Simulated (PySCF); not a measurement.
**HBS (hydrogen boron sulfide) at M06-2X/def2-TZVPPD**

Aim: the energy change on altering one bond length of HBS (hydrogen boron sulfide) at M06-2X/def2-TZVPPD, from 2 runs. Input form: a Python script.

The calculation is run with PySCF 2.14.0.

1 further run of the same task is left out (set aside as unsound or not needed).

**What was measured.**

From NIST CCCBDB, for the gas: dipole moment 1.3 D.

The results are compared with them further down.

## 1. The structure to begin with

HBS: 3 atoms, total charge 0, spin state singlet. SMILES: `B=S`. The shape is that of a PBE0-D4/def2-TZVP optimisation.

Bond lengths: B1–S2 1.598 Å, B1–H3 1.175 Å. Angles: S2–B1–H3 180.0°.

## 2. A single-point energy at M06-2X/def2-TZVPPD

Input file calc.py:

```python
from pyscf import gto, dft

mol = gto.M(
    atom='B -0.038660 -0.014560 0.134750; S 0.399170 0.147640 -1.393290; H -0.360510 -0.133080 1.258530',
    charge=0,
    max_memory=1860,
    spin=0,
    basis='def2-tzvppd',
    verbose=4,
)

mf = dft.RKS(mol, xc='m06-2x')
mf.conv_tol = 1e-10
mf.grids.level = 5
mf.kernel()
if not mf.converged:
    mf = mf.newton().run(mf.mo_coeff, mf.mo_occ)

etot = mf.e_tot
print('Final energy', etot)
```

Launch:

```sh
$ OMP_NUM_THREADS=1 python calc.py
```

The log of the run:

```text
PySCF version 2.14.0

[INPUT] num. atoms = 3
[INPUT] num. electrons = 22
[INPUT] charge = 0
[INPUT] spin (= nelec alpha-beta = 2S) = 0
[INPUT] symmetry False subgroup None
[INPUT] Mole.unit = angstrom
[INPUT] Symbol           X                Y                Z      unit          X                Y                Z       unit  Magmom
[INPUT]  1 B     -0.038660000000  -0.014560000000   0.134750000000 AA   -0.073056811976  -0.027514412374   0.254640595285 Bohr   0.0
[INPUT]  2 S      0.399170000000   0.147640000000  -1.393290000000 AA    0.754321977143   0.278999165031  -2.632936512095 Bohr   0.0
[INPUT]  3 H     -0.360510000000  -0.133080000000   1.258530000000 AA   -0.681265165167  -0.251484752657   2.378277019549 Bohr   0.0

nuclear repulsion = 31.8010848419822
number of shells = 37
number of NR pGTOs = 143
number of NR cGTOs = 105
basis = def2-tzvppd
ecp = {}

******** <class 'pyscf.dft.rks.RKS'> ********
method = RKS
initial guess = minao
damping factor = 0
level_shift factor = 0
DIIS = <class 'pyscf.scf.diis.CDIIS'>
diis_start_cycle = 1
diis_space = 8
diis_damp = 0
SCF conv_tol = 1e-10
SCF conv_tol_grad = None
SCF max_cycles = 50
direct_scf = True
direct_scf_tol = 1e-13
XC library pyscf.dft.libxc version 7.0.0
    S. Lehtola, C. Steigemann, M. J.T. Oliveira, and M. A.L. Marques.,  SoftwareX 7, 1–5 (2018)
XC functionals = m06-2x
    Y. Zhao and D. G. Truhlar.,  Theor. Chem. Acc. 120, 215 (2008)
    Y. Zhao and D. G. Truhlar.,  Theor. Chem. Acc. 120, 215 (2008)
radial grids:
    Treutler-Ahlrichs [JCP 102, 346 (1995); DOI:10.1063/1.469408] (M4) radial grids

becke partition: Becke, JCP 88, 2547 (1988); DOI:10.1063/1.454033
pruning grids: <function nwchem_prune>
grids dens level: 5
symmetrized grids: False
atomic radii adjust function: <function treutler_atomic_radii_adjust>
small_rho_cutoff = 0
Set gradient conv threshold to 1e-05
Initial guess from minao.
tot grids = 109752
init E= -423.734425214256
  HOMO = -0.355405374316313  LUMO = -0.054916284983907  gap/eV = 8.17672
cycle= 1 E= -423.613104329286  delta_E= 0.121  |g|= 0.264  |ddm|= 1.35
  HOMO = -0.321863727716802  LUMO = -0.0229163952541248  gap/eV = 8.13477
cycle= 2 E= -423.592275546027  delta_E= 0.0208  |g|= 0.404  |ddm|= 0.579
  HOMO = -0.345633554796336  LUMO = -0.0126678174547974  gap/eV = 9.06046
cycle= 3 E= -423.641679057206  delta_E= -0.0494  |g|= 0.0304  |ddm|= 0.309
  HOMO = -0.355096963283849  LUMO = -0.0157724477094666  gap/eV = 9.23349
cycle= 4 E= -423.641889286028  delta_E= -0.00021  |g|= 0.0138  |ddm|= 0.0381
  HOMO = -0.35352459163782  LUMO = -0.0137343056635134  gap/eV = 9.24616
cycle= 5 E= -423.641940022395  delta_E= -5.07e-05  |g|= 0.00219  |ddm|= 0.017
  HOMO = -0.353614876433331  LUMO = -0.0138696598248189  gap/eV = 9.24494
cycle= 6 E= -423.641941905713  delta_E= -1.88e-06  |g|= 0.000477  |ddm|= 0.00279
  HOMO = -0.353637613013863  LUMO = -0.0138935587740864  gap/eV = 9.24491
cycle= 7 E= -423.641942017319  delta_E= -1.12e-07  |g|= 0.000102  |ddm|= 0.000756
  HOMO = -0.353637962229012  LUMO = -0.0138822240642205  gap/eV = 9.24522
cycle= 8 E= -423.64194202097  delta_E= -3.65e-09  |g|= 1.41e-05  |ddm|= 0.000136
  HOMO = -0.353640236022335  LUMO = -0.0138827717128642  gap/eV = 9.24527
cycle= 9 E= -423.641942021037  delta_E= -6.72e-11  |g|= 1.44e-06  |ddm|= 2.63e-05
  HOMO = -0.353639915769197  LUMO = -0.0138823753811233  gap/eV = 9.24527
Extra cycle  E= -423.641942021039  delta_E= -2.05e-12  |g|= 1.53e-06  |ddm|= 3.36e-06
converged SCF energy = -423.641942021039
Final energy -423.6419420210392
```

It took 11 s on 1 thread of Intel Xeon Platinum 8488C (Sapphire Rapids), shared host; peak memory 0.56 GiB.

## 3. The distorted shape

Input file run.py:

```python
from pyscf import gto, dft

system = gto.Mole()
system.atom = '''
B        0.009618       0.003218      -0.033820
S        0.447448       0.165418      -1.561860
H       -0.360510      -0.133080       1.258530
'''
system.verbose = 4
system.basis = 'def2-tzvppd'
system.max_memory = 1860
system.build()

mf = dft.RKS(system)
mf.xc = 'm06-2x'
mf.conv_tol = 1e-10
mf.grids.level = 5
mf.kernel()
if not mf.converged:
    mf = mf.newton().run(mf.mo_coeff, mf.mo_occ)

e_final = mf.e_tot
print('E(%s) = %.9f' % ('M06-2X', e_final))
```

Launch:

```sh
$ OMP_NUM_THREADS=1 python run.py
```

The log of the run:

```text
PySCF version 2.14.0

[INPUT] num. atoms = 3
[INPUT] num. electrons = 22
[INPUT] charge = 0
[INPUT] spin (= nelec alpha-beta = 2S) = 0
[INPUT] symmetry False subgroup None
[INPUT] Mole.unit = angstrom
[INPUT] Symbol           X                Y                Z      unit          X                Y                Z       unit  Magmom
[INPUT]  1 B      0.009618000000   0.003218000000  -0.033820000000 AA    0.018175385866   0.006081138669  -0.063910537533 Bohr   0.0
[INPUT]  2 S      0.447448000000   0.165418000000  -1.561860000000 AA    0.845554174984   0.312594716073  -2.951487644913 Bohr   0.0
[INPUT]  3 H     -0.360510000000  -0.133080000000   1.258530000000 AA   -0.681265165167  -0.251484752657   2.378277019549 Bohr   0.0

nuclear repulsion = 31.3248548249189
number of shells = 37
number of NR pGTOs = 143
number of NR cGTOs = 105
basis = def2-tzvppd
ecp = {}

******** <class 'pyscf.dft.rks.RKS'> ********
method = RKS
initial guess = minao
damping factor = 0
level_shift factor = 0
DIIS = <class 'pyscf.scf.diis.CDIIS'>
diis_start_cycle = 1
diis_space = 8
diis_damp = 0
SCF conv_tol = 1e-10
SCF conv_tol_grad = None
SCF max_cycles = 50
direct_scf = True
direct_scf_tol = 1e-13
XC library pyscf.dft.libxc version 7.0.0
    S. Lehtola, C. Steigemann, M. J.T. Oliveira, and M. A.L. Marques.,  SoftwareX 7, 1–5 (2018)
XC functionals = m06-2x
    Y. Zhao and D. G. Truhlar.,  Theor. Chem. Acc. 120, 215 (2008)
    Y. Zhao and D. G. Truhlar.,  Theor. Chem. Acc. 120, 215 (2008)
radial grids:
    Treutler-Ahlrichs [JCP 102, 346 (1995); DOI:10.1063/1.469408] (M4) radial grids

becke partition: Becke, JCP 88, 2547 (1988); DOI:10.1063/1.454033
pruning grids: <function nwchem_prune>
grids dens level: 5
symmetrized grids: False
atomic radii adjust function: <function treutler_atomic_radii_adjust>
small_rho_cutoff = 0
Set gradient conv threshold to 1e-05
[... 1 set-up line as earlier in the session ...]
tot grids = 109752
init E= -423.678190094317
  HOMO = -0.354626582634999  LUMO = -0.0497599569036158  gap/eV = 8.29584
cycle= 1 E= -423.596228961822  delta_E= 0.082  |g|= 0.281  |ddm|= 1.32
  HOMO = -0.322409384221648  LUMO = -0.024703885315007  gap/eV = 8.10098
cycle= 2 E= -423.570958805026  delta_E= 0.0253  |g|= 0.437  |ddm|= 0.62
  HOMO = -0.346754583328904  LUMO = -0.0131814209016363  gap/eV = 9.07699
cycle= 3 E= -423.629044571993  delta_E= -0.0581  |g|= 0.0316  |ddm|= 0.332
  HOMO = -0.357065662712592  LUMO = -0.0164642050757774  gap/eV = 9.26824
cycle= 4 E= -423.629295947856  delta_E= -0.000251  |g|= 0.0144  |ddm|= 0.0411
  HOMO = -0.355156617395998  LUMO = -0.0141697722210849  gap/eV = 9.27872
cycle= 5 E= -423.629353566994  delta_E= -5.76e-05  |g|= 0.00244  |ddm|= 0.0175
  HOMO = -0.35528200549708  LUMO = -0.01434017040707  gap/eV = 9.27750
cycle= 6 E= -423.629356112401  delta_E= -2.55e-06  |g|= 0.000543  |ddm|= 0.00334
  HOMO = -0.35531970879237  LUMO = -0.0143816059078866  gap/eV = 9.27740
cycle= 7 E= -423.629356256836  delta_E= -1.44e-07  |g|= 0.000114  |ddm|= 0.000906
  HOMO = -0.355313859150318  LUMO = -0.0143654256891791  gap/eV = 9.27768
cycle= 8 E= -423.629356261655  delta_E= -4.82e-09  |g|= 1.8e-05  |ddm|= 0.000156
  HOMO = -0.355317308863665  LUMO = -0.0143662657783574  gap/eV = 9.27775
cycle= 9 E= -423.629356261761  delta_E= -1.06e-10  |g|= 2.46e-06  |ddm|= 3.18e-05
  HOMO = -0.355316872913762  LUMO = -0.0143658864359424  gap/eV = 9.27775
cycle= 10 E= -423.629356261763  delta_E= -1.82e-12  |g|= 3.25e-07  |ddm|= 3.35e-06
  HOMO = -0.355316961679969  LUMO = -0.0143659303071728  gap/eV = 9.27775
Extra cycle  E= -423.629356261762  delta_E= 7.96e-13  |g|= 2.11e-07  |ddm|= 7e-07
converged SCF energy = -423.629356261762
E(M06-2X) = -423.629356262
```

It took 12 s on 1 thread of Intel Xeon Platinum 8488C (Sapphire Rapids), shared host; peak memory 0.56 GiB.

## 4. What came out

Level: M06-2X/def2-TZVPPD.

| quantity | value |
| --- | --- |
| first shape: total energy | -423.64194 Eh |
| first shape: dipole moment | 1.48 D |
| first shape: HOMO energy | -9.62 eV |
| first shape: LUMO energy | -0.38 eV |
| first shape: HOMO–LUMO gap | 9.25 eV |
| distorted shape: total energy | -423.62936 Eh |
| distorted shape: dipole moment | 1.41 D |
| distorted shape: HOMO energy | -9.67 eV |
| distorted shape: LUMO energy | -0.39 eV |
| distorted shape: HOMO–LUMO gap | 9.28 eV |
| energy change with the B1–H3 bond stretched from 1.175 to 1.351 Å | 0.342 eV |

With the B1–H3 bond stretched from 1.175 to 1.351 Å the energy rises by 0.34 eV (33.0 kJ/mol). The first shape isn't relaxed at this level, so the change isn't measured from a minimum. Experiment gives 1.30 D for the dipole moment (NIST CCCBDB), so the computed value is 0.18 D (14 %) too high.
